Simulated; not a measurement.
# NaB (triplet): one geometry, many settings

What do other methods and options give for NaB (triplet) at this geometry, and how long do they take?

Computed with an electronic-structure code, Gaussian basis. Level: the settings change from run to run.

17 further runs of the same task are left out: 3 for a known fault of the program, 6 that didn't finish, 8 set aside as unsound or not needed. Runs told in other sessions of the task aren't counted.

**1. The system**

The geometry is a PBE0/def2-TZVP stationary point (not a proven minimum) of the parent state, kept for this charge and spin.

2 atoms, charge 0, spin multiplicity 3.

Atoms are counted from 1 here; the program's logs count them from 0.

Bond lengths: B1–Na2 2.702 Å.

Geometry (Å):

```xyz
2
charge 0, multiplicity 3
B     0.0000    0.0000    0.0000
Na    0.0000    0.0000    2.7022
```

**2. BCCD(T)/def2-mTZVP**

Contents of in.yaml:

```yaml
crystal:
  periodic: [false, false, false]
  atoms:
    - {symbol: B, position_ang: [0.000000, 0.000000, 0.000000]}
    - {symbol: Na, position_ang: [0.000000, 0.000000, 2.702200]}
basis:
  gaussian: {orbitals: def2-mTZVP}
magnetization: {spin_polarized: false, initial_magnetization: 2}
hamiltonian: {xc: {name: r2SCAN}}
correlation: {method: bccd_t, electrons: outside_noble_gas}
accuracy: high
```

Command:

```sh
$ dft run in.yaml --threads 1 --pin off --events-out ev --progress --plain --max-ram 2393MiB
```

The log of the run, shortened:

```text
Functional definition: r2SCAN
  name "r2SCAN"
  cite "Furness, Kaplan, Ning, Perdew & Sun, J. Phys. Chem. Lett. 11, 8208 (2020) doi:10.1021/acs.jpclett.0c02405"
  cite "Furness, Kaplan, Ning, Perdew & Sun, J. Phys. Chem. Lett. 11, 9248 (2020) doi:10.1021/acs.jpclett.0c03077"
  parent r2scan
[...]
582 factors; integrals over basis functions are off by at most 3.8e-9 eV
[...]
mean field -5086.21314080 eV, -186.9148853652 hartree, gradient 1.7e-8 eV, S^2 2.000000; 18 other end points of the search recorded, 0 dependent functions left out
[...]
6 core orbitals not correlated: weight in the atoms' cores, before any rotation towards them, 1.000 or more for the frozen orbitals, at most 0.000 for the correlated occupied ones
reference -5071.72249745 eV, -186.3823640444 hartree; 3, 1 occupied and 24, 26 virtual orbitals, 582 factors
second order -1.32360562 eV of doubles, -0.10536496 eV of singles
cycle   1  -1.69884593 eV  change   -2.7e-1 eV  update   5.6e-2
[...]
cycle  29  -1.86797066 eV  change   2.4e-10 eV  update  4.2e-10
perturbative correction -0.05527893 eV, -0.0020314633 hartree
Total energy: -5073.64574704 eV, -186.4530421631 hartree
```

It took 30 s on 1 thread of AMD EPYC 7B13, shared host; peak memory 0.28 GiB.

From the report: correlation -1.9232 eV; largest double amplitude 0.06.

**3. CCSDT on UHF/6-31G***

Contents of in.yaml:

```yaml
crystal:
  periodic: [false, false, false]
  atoms:
    - {symbol: B, position_ang: [0.000000, 0.000000, 0.000000]}
    - {symbol: Na, position_ang: [0.000000, 0.000000, 2.702200]}
basis:
  gaussian: {orbitals: "6-31G*"}
magnetization: {spin_polarized: true, initial_magnetization: 2}
correlation: {method: ccsdt, electrons: outside_noble_gas}
scf: {lower_state_search: light}
```

Same command.

The log of the run, shortened:

```text
Functional definition: HF
  name "HF"
  cite "Fock, Z. Phys. 61, 126 (1930) doi:10.1007/BF01340294"
  parent pbe
[...]
525 factors; integrals over basis functions are off by at most 1.0e-7 eV
[...]
mean field -5071.42224892 eV, -186.3713301142 hartree, gradient 1.9e-6 eV, S^2 2.033433; 24 other end points of the search recorded, 0 dependent functions left out
determinant -5071.42224892 eV, -186.3713301142 hartree, with singles and doubles -5073.22975288 eV, -186.4377546596 hartree
determinant -5070.99044563 eV, -186.3554616361 hartree, with singles and doubles -5072.61340389 eV, -186.4151042520 hartree
determinant -5070.60787022 eV, -186.3414022491 hartree, with singles and doubles -5072.35647833 eV, -186.4056624121 hartree
determinant -5069.76927238 eV, -186.3105843468 hartree, with singles and doubles -5071.67430174 eV, -186.3805928846 hartree
[...]
determinant -5068.93696830 eV, -186.2799977361 hartree, with singles and doubles -5070.53233012 eV, -186.3386262017 hartree
determinant -5068.89929089 eV, -186.2786131168 hartree, with singles and doubles -5070.77320934 eV, -186.3474783496 hartree
determinant -5068.65224133 eV, -186.2695342129 hartree, with singles and doubles -5070.30825225 eV, -186.3303914918 hartree
determinant -5068.42487248 eV, -186.2611785619 hartree, with singles and doubles -5070.60307047 eV, -186.3412258616 hartree
6 core orbitals not correlated: weight in the atoms' cores, before any rotation towards them, 1.000 or more for the frozen orbitals, at most 0.000 for the correlated occupied ones
reference -5071.42224892 eV, -186.3713301142 hartree; 3, 1 occupied and 25, 27 virtual orbitals, 525 factors
second order -1.23452262 eV of doubles, -0.00000000 eV of singles
cycle   1  -1.54778107 eV  change   -3.1e-1 eV  update   6.8e-2
[...]
cycle  20  -1.87017094 eV  change   -1.3e-7 eV  update   3.4e-7
Total energy: -5073.29241985 eV, -186.4400576286 hartree
```

Run time: 3.3 s. Hardware: 1 thread of AMD EPYC 7B13, shared host.

From the report: ⟨S²⟩ of the determinant 2.033 (pure triplet: 2.00); correlation -1.8702 eV; T1 0.046; largest double amplitude 0.12.

**4. CCSD(T) on UHF/6-31G***

Edit in.yaml of step 3 so:

```diff
@@ -8,3 +8,3 @@
 magnetization: {spin_polarized: true, initial_magnetization: 2}
-correlation: {method: ccsdt, electrons: outside_noble_gas}
-scf: {lower_state_search: light}
+correlation: {method: ccsd_t, electrons: outside_noble_gas, diis_vectors: 2}
+output: {forces: true}
```

The command is unchanged.

The log of the run, shortened:

```text
Functional definition: HF
  name "HF"
  cite "Fock, Z. Phys. 61, 126 (1930) doi:10.1007/BF01340294"
  parent pbe
[...]
298 factors; integrals over basis functions are off by at most 5.4e-4 eV
[...]
mean field -5071.42221643 eV, -186.3713289203 hartree, gradient 1.9e-6 eV, S^2 2.033432; 24 other end points of the search recorded, 0 dependent functions left out
determinant -5071.42221643 eV, -186.3713289203 hartree, with singles and doubles -5073.22972403 eV, -186.4377535996 hartree
determinant -5070.99042422 eV, -186.3554608494 hartree, with singles and doubles -5072.61337603 eV, -186.4151032283 hartree
determinant -5070.60782975 eV, -186.3414007618 hartree, with singles and doubles -5072.35649859 eV, -186.4056631566 hartree
determinant -5069.76923987 eV, -186.3105831524 hartree, with singles and doubles -5071.67427698 eV, -186.3805919745 hartree
[...]
determinant -5068.42484020 eV, -186.2611773755 hartree, with singles and doubles -5070.60303727 eV, -186.3412246413 hartree
6 core orbitals not correlated: weight in the atoms' cores, before any rotation towards them, 1.000 or more for the frozen orbitals, at most 0.000 for the correlated occupied ones
reference -5071.42221643 eV, -186.3713289203 hartree; 3, 1 occupied and 25, 27 virtual orbitals, 298 factors
second order -1.23451749 eV of doubles, -0.00000000 eV of singles
cycle   1  -1.78922661 eV  change    5.8e-4 eV  update   1.3e-3
[...]
cycle  19  -1.78915244 eV  change   -1.8e-7 eV  update   2.3e-7
perturbative correction -0.05625954 eV, -0.0020675001 hartree
[...]
Total energy: -5073.26762841 eV, -186.4391465599 hartree
Atom 0 at     0.000000     0.000000     0.000000 Å, force     0.000000     0.000000     0.394420 eV/Å
Atom 1 at     0.000000     0.000000     2.702200 Å, force    -0.000000     0.000000    -0.394420 eV/Å
Dipole moment:     0.000000    -0.000000     0.986978 e Å
```

Wall time 2.4 s (1 thread of AMD EPYC 7B13, shared host).

From the report: ⟨S²⟩ of the determinant 2.033 (pure triplet: 2.00); correlation -1.8454 eV; T1 0.042; largest double amplitude 0.12.

**5. CASSCF(2,6)/6-31++G****

Contents of in.yaml:

```yaml
crystal:
  periodic: [false, false, false]
  atoms:
    - {symbol: B, position_ang: [0.000000, 0.000000, 0.000000]}
    - {symbol: Na, position_ang: [0.000000, 0.000000, 2.702200]}
basis:
  gaussian: {orbitals: "6-31++G**"}
magnetization: {spin_polarized: false, initial_magnetization: 2}
correlation: {active_space: {window: {electrons: 2, orbitals: 6}}}
accuracy: high
```

The command is unchanged.

The log of the run:

```text
Functional definition: HF
  name "HF"
  cite "Fock, Z. Phys. 61, 126 (1930) doi:10.1007/BF01340294"
  parent pbe
  exchange = exact_x
  correlation = 0
692 factors; integrals over basis functions are off by at most 3.0e-9 eV
mean field evaluation 1: about -5070.9841 eV, gradient 3.8e0 eV
mean field evaluation 2: about -5070.9874 eV, gradient 3.8e0 eV
mean field evaluation 4: about -5071.4176 eV, gradient 1.3e0 eV
mean field evaluation 8: about -5071.4702 eV, gradient 2.7e-1 eV
mean field evaluation 16: about -5071.4815 eV, gradient 1.8e-7 eV
mean field evaluation 32: about -5071.4815 eV, gradient 3.0e-8 eV
mean field evaluation 64: about -5071.4808 eV, gradient 2.3e-1 eV
mean field evaluation 96: about -5070.9348 eV, gradient 2.0e-4 eV
mean field evaluation 128: about -5071.4815 eV, gradient 1.2e-6 eV
mean field -5071.48146016 eV, -186.3735060871 hartree, gradient 2.4e-8 eV, S^2 2.000000; 12 other end points of the search recorded, 0 dependent functions left out
reference -5071.48146016 eV, -186.3735060871 hartree; 9, 7 occupied and 33, 35 virtual orbitals, 692 factors
state -5071.71062954 eV, -186.3819279067 hartree
Total energy: -5071.71062954 eV, -186.3819279067 hartree
```

Run time: 3.8 s. Hardware: 1 thread of AMD EPYC 7B13, shared host.

From the report: 36 determinants; active occupations 0.98, 0.98, 0.02, 0.02, 0.00, 0.00.

**6. BCCD on ROHF/cc-pVTZ**

Contents of in.yaml:

```yaml
crystal:
  periodic: [false, false, false]
  atoms:
    - {symbol: B, position_ang: [0.000000, 0.000000, 0.000000]}
    - {symbol: Na, position_ang: [0.000000, 0.000000, 2.702200]}
basis:
  gaussian: {orbitals: cc-pVTZ}
magnetization: {spin_polarized: false, initial_magnetization: 2}
hamiltonian: {pseudopotentials: {relativity: none}}
correlation: {method: bccd, electrons: outside_noble_gas, diis_vectors: 1}
scf: {lower_state_search: full}
output: {forces: true}
```

The command is unchanged.

The log of the run, shortened:

```text
Functional definition: HF
  name "HF"
  cite "Fock, Z. Phys. 61, 126 (1930) doi:10.1007/BF01340294"
  parent pbe
[...]
370 factors; integrals over basis functions are off by at most 1.1e-3 eV
[...]
mean field -5072.07517475 eV, -186.3953246961 hartree, gradient 2.0e-6 eV, S^2 2.000000; 26 other end points of the search recorded, 0 dependent functions left out
[...]
determinant -5072.07517475 eV, -186.3953246961 hartree, with singles and doubles -5074.40629546 eV, -186.4809918020 hartree
determinant -5071.50384744 eV, -186.3743288047 hartree, with singles and doubles -5073.46949088 eV, -186.4465648687 hartree
determinant -5071.37193023 eV, -186.3694809367 hartree, with singles and doubles -5073.73754574 eV, -186.4564157031 hartree
determinant -5070.45567324 eV, -186.3358091131 hartree, with singles and doubles -5072.76955946 eV, -186.4208428635 hartree
[...]
determinant -5069.18050577 eV, -186.2889475732 hartree, with singles and doubles -5071.35256080 eV, -186.3687691233 hartree
determinant -5068.87738401 eV, -186.2778080539 hartree, with singles and doubles -5070.92464064 eV, -186.3530433472 hartree
6 core orbitals not correlated: weight in the atoms' cores, before any rotation towards them, 1.000 or more for the frozen orbitals, at most 0.000 for the correlated occupied ones
reference -5072.07517475 eV, -186.3953246961 hartree; 3, 1 occupied and 55, 57 virtual orbitals, 370 factors
second order -1.69185878 eV of doubles, -0.06251457 eV of singles
cycle   1  -2.25327109 eV  change   -1.1e-1 eV  update   2.3e-2
[...]
cycle  34  -2.26258054 eV  change   -6.7e-8 eV  update   2.7e-7
[...]
Total energy: -5074.33775529 eV, -186.4784729971 hartree
Atom 0 at     0.000000     0.000000     0.000000 Å, force     0.000000     0.000000     0.391272 eV/Å
Atom 1 at     0.000000     0.000000     2.702200 Å, force     0.000000    -0.000000    -0.391272 eV/Å
Dipole moment:    -0.000000    -0.000000     1.479936 e Å
```

It took 11 s on 1 thread of AMD EPYC 7B13, shared host; peak memory 0.28 GiB.

From the report: correlation -2.2626 eV; largest double amplitude 0.07.

**7. The runs in one table**

```csv
level,correlated,functions,energy (eV),time
BCCD(T)/def2-mTZVP (on r2SCAN orbitals),outside noble gas,33,-5073.6457,30 s
CCSDT on UHF/6-31G*,outside noble gas,34,-5073.2924,3.3 s
CCSD(T) on UHF/6-31G*,outside noble gas,34,-5073.2676,2.4 s
"CASSCF(2,6)/6-31++G**",,42,-5071.7106,3.8 s
BCCD on ROHF/cc-pVTZ,outside noble gas,64,-5074.3378,11 s
```

**8. What came out**

| quantity | value |
| --- | --- |
| runs | 5 |
| quickest | CCSD(T) on UHF/6-31G*, 2.4 s |
| slowest | BCCD(T)/def2-mTZVP (on r2SCAN orbitals), 30 s |

In words: Total energies in different bases, with other cores or another treatment of relativity can't be set against each other. BCCD(T)/def2-mTZVP (on r2SCAN orbitals) took 12 times as long as CCSD(T) on UHF/6-31G*; the jobs differ in more than the method.
